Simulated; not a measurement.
CdSe (zinc blende): measured values beside static-lattice DFT from the program (plane waves, PAW), each functional on its own relaxed cell.

Basis and source of the measured values:
- a, V: room temperature; as given in arXiv:1206.3780
- gap: 0 K or low temperature; as given in arXiv:1206.3780

```csv
quantity,measured,LDA,PBE,r²SCAN
a (Å),6.077,6.007,6.196,6.133
V (Å³/atom),28.05,27.10,29.74,28.84
gap (eV),1.77,0.40,0.49,1.04
gap with spin–orbit coupling (eV),1.77,–,0.37,0.92
```

Where the basis is not the static lattice, differences also hold thermal and zero-point effects, which the calculations leave out.

All cells were relaxed under the symmetry of their starts (and spin orders); stability against distortions was not tested throughout. Scalar-relativistic: spin–orbit coupling is off unless named, which matters more the heavier the elements.

Potentials: the later of the program's two PAW sets.

The program is a plane-wave DFT code.
